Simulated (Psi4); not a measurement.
# r2SCAN/def2-TZVPPD run of N2 (nitrogen)

Aim: the vertical ionisation energy of N2 (nitrogen) at r2SCAN/def2-TZVPPD, from 2 runs. 

Program for the calculation: Psi4 1.11.

**Measured values to compare with.**

From NIST CCCBDB, for the gas: vertical ionisation energy 15.58 eV.

The runs below are set against these values where they give the same quantity.

### 1 The molecule

N2: 2 atoms, total charge 0, spin state singlet. SMILES: `N#N`. The shape is that of a PBE0-D4/def2-TZVP optimisation.

Bond lengths: N1–N2 1.090 Å.

### 2 Energy and forces at r2SCAN/def2-TZVPPD

Contents of input.in:

```
memory 1.6 GB

molecule {
  0 1
  N      0.465500    -0.150300     0.239800
  N     -0.465500     0.150300    -0.239800
  symmetry c1
  no_reorient
  no_com
}

set basis def2-TZVPPD
set puream true
set e_convergence 1e-09
set d_convergence 1e-08
set scf_type pk
set dft_radial_points 99
set dft_spherical_points 590

E, wfn = gradient('r2scan', return_wfn=True)
```

Started as:

```bash
$ psi4 -n 1 input.in input.out
```

input.out:

```text
[...]
  Running in c1 symmetry.
[...]
  Nuclear repulsion =   23.798341769446314
[...]
  Multiplicity = 1
[...]
  Nalpha       = 7
  Nbeta        = 7
[...]
    Number of basis functions: 74
[...]
   @RKS iter   1:  -109.44998951864487   -4.05884e-01   5.40024e-03 DIIS/ADIIS
[...]
   @RKS iter   8:  -109.51249003884689   -7.24754e-13   1.25557e-09 DIIS
[...]
    Orbital Energies [Eh]
    ---------------------
    Doubly Occupied:
       1A    -14.260845     2A    -14.259323     3A     -1.093618
       4A     -0.521535     5A     -0.442785     6A     -0.442785
       7A     -0.394620
[...]
  @RKS Final Energy:  -109.51249003884689
   => Energetics <=
    Nuclear Repulsion Energy =             23.7983417694463135
    One-Electron Energy =                -194.9017597299616114
    Two-Electron Energy =                  75.2467856599888307
    DFT Exchange-Correlation Energy =     -13.6558577383204316
    Empirical Dispersion Energy =           0.0000000000000000
    VV10 Nonlocal Energy =                  0.0000000000000000
    Total Energy =                       -109.5124900388468916
[...]
 Multipole Moments:
 ------------------------------------------------------------------------------------
     Multipole            Electronic (a.u.)      Nuclear  (a.u.)        Total (a.u.)
 ------------------------------------------------------------------------------------
 L = 1.  Multiply by 2.5417464519 to convert [e a0] to [Debye]
 Dipole X            :          0.0000000            0.0000000            0.0000000
 Dipole Y            :         -0.0000000            0.0000000           -0.0000000
 Dipole Z            :          0.0000000            0.0000000            0.0000000
 Magnitude           :                                                    0.0000000
[...]
  -Total Gradient:
     Atom            X                  Y                   Z
    ------   -----------------  -----------------  -----------------
       1       -0.009732994316     0.003142575823    -0.005013903409
       2        0.009732994316    -0.003142575823     0.005013903409
[...]
```

Wall time 11 s (1 thread of Intel Xeon Platinum 8375C at 2.90GHz (Ice Lake), shared host); peak memory 0.84 GiB.

### 3 The doublet cation: the energy at U-r2SCAN/def2-TZVPPD

Contents of n2.xyz:

```xyz
2
N2
N      0.465500    -0.150300     0.239800
N     -0.465500     0.150300    -0.239800
```

Contents of run.py:

```python
import psi4

psi4.set_memory('1600 MB')
psi4.set_num_threads(1)
psi4.set_output_file('run.log', False)

with open('n2.xyz') as f:
    atoms = ''.join(f.readlines()[2:])
m = psi4.geometry('1 2\n' + atoms + 'symmetry c1')

options = {'basis': 'def2-TZVPPD', 'reference': 'uks', 'puream': True, 'e_convergence': 1e-09, 'd_convergence': 1e-08, 'scf_type': 'pk', 'dft_radial_points': 99, 'dft_spherical_points': 590, 'maxiter': 200}
psi4.set_options(options)

E, wfn = psi4.energy('r2scan', return_wfn=True)
psi4.oeprop(wfn, 'MAYER_INDICES', 'DIPOLE', 'WIBERG_LOWDIN_INDICES', title='R2SCAN')
print('E =', round(E, 9))
for k, v in sorted(psi4.core.scalar_variables().items()):
    print(f'{k:45s} {v:18.10f}')
```

Started as:

```bash
$ python run.py
```

run.log:

```text
[...]
  Running in c1 symmetry.
[...]
  Nuclear repulsion =   23.798341769446306
[...]
  Multiplicity = 2
[...]
  Nalpha       = 7
  Nbeta        = 6
[...]
    Number of basis functions: 74
[...]
   @UKS iter   1:  -108.92414684862204    1.19958e-01   2.74230e-03 DIIS/ADIIS
[...]
   @UKS iter   8:  -108.93955828509540   -5.48539e-12   2.72761e-09 DIIS
[...]
   @S^2 Observed:                7.544653124E-01
[...]
    Orbital Energies [Eh]
    ---------------------
    Alpha Occupied:
       1A    -14.750793     2A    -14.749273     3A     -1.537748
       4A     -0.977357     5A     -0.866573     6A     -0.856677
       7A     -0.856677
    Alpha Virtual:
       8A     -0.471847     9A     -0.471847    10A     -0.135754
      11A     -0.062558    12A      0.039218    13A      0.043121
      14A      0.043122    15A      0.044659    16A      0.044659
      17A      0.121092    18A      0.125512    19A      0.125512
      20A      0.245209    21A      0.245209    22A      0.245667
      23A      0.258028    24A      0.258029    25A      0.269944
[...]
  @UKS Final Energy:  -108.93955828509540
   => Energetics <=
    Nuclear Repulsion Energy =             23.7983417694463064
    One-Electron Energy =                -188.6878313992316976
    Two-Electron Energy =                  69.2021935550879590
    DFT Exchange-Correlation Energy =     -13.2522622103979621
    Empirical Dispersion Energy =           0.0000000000000000
    VV10 Nonlocal Energy =                  0.0000000000000000
    Total Energy =                       -108.9395582850954014
[...]
 Multipole Moments:
 ------------------------------------------------------------------------------------
     Multipole            Electronic (a.u.)      Nuclear  (a.u.)        Total (a.u.)
 ------------------------------------------------------------------------------------
 L = 1.  Multiply by 2.5417464519 to convert [e a0] to [Debye]
 Dipole X            :         -0.0000002            0.0000000           -0.0000002
 Dipole Y            :         -0.0000000            0.0000000           -0.0000000
 Dipole Z            :         -0.0000000            0.0000000           -0.0000000
 Magnitude           :                                                    0.0000002
[...]
```

The script printed:

```text
E = -108.939558285
CURRENT ENERGY                                   -108.9395582851
CURRENT REFERENCE ENERGY                         -108.9395582851
DD SOLVATION ENERGY                                 0.0000000000
DFT FUNCTIONAL TOTAL ENERGY                      -108.9395582851
DFT TOTAL ENERGY                                 -108.9395582851
DFT VV10 ENERGY                                     0.0000000000
DFT XC ENERGY                                     -13.2522622104
GRID ELECTRONS ALPHA                                6.9999999882
GRID ELECTRONS BETA                                 5.9999999882
GRID ELECTRONS TOTAL                               12.9999999764
NUCLEAR REPULSION ENERGY                           23.7983417694
ONE-ELECTRON ENERGY                              -188.6878313992
PCM POLARIZATION ENERGY                             0.0000000000
PE ENERGY                                           0.0000000000
SCF ITERATION ENERGY                             -108.9395582851
SCF ITERATIONS                                      8.0000000000
SCF TOTAL ENERGY                                 -108.9395582851
TWO-ELECTRON ENERGY                                69.2021935551
XC GRID RADIAL POINTS                              99.0000000000
XC GRID SPHERICAL POINTS                          590.0000000000
XC GRID TOTAL POINTS                           114080.0000000000
```

Wall time 11 s (1 thread of Intel Xeon Platinum 8375C at 2.90GHz (Ice Lake), shared host); peak memory 0.84 GiB.

### 4 Results

Level: r2SCAN/def2-TZVPPD.

| quantity | value |
| --- | --- |
| singlet N2: total energy | -109.51249 Eh |
| singlet N2: dipole moment | 0.00 D |
| singlet N2: HOMO energy | -10.74 eV |
| singlet N2: LUMO energy | -1.53 eV |
| singlet N2: HOMO–LUMO gap | 9.21 eV |
| singlet N2: largest force on an atom | 0.586 eV/Å |
| doublet cation: total energy | -108.93956 Eh |
| doublet cation: HOMO energy (highest over α and β) | -22.97 eV |
| doublet cation: LUMO energy (lowest over α and β) | -20.41 eV |
| doublet cation: ⟨S²⟩ | 0.754 |
| vertical ionisation energy (to the doublet cation) | 15.590 eV |

Removing an electron at fixed nuclei costs 15.59 eV (360 kcal/mol). The largest force (singlet N2) is 0.59 eV/Å: the shape isn't a stationary point for this species at this level. The negative HOMO energy of the first species, 10.74 eV, lies 4.85 eV below that difference. The measured vertical value is 15.58 eV (NIST CCCBDB): this level is 0.01 eV (0.1 %) too high.
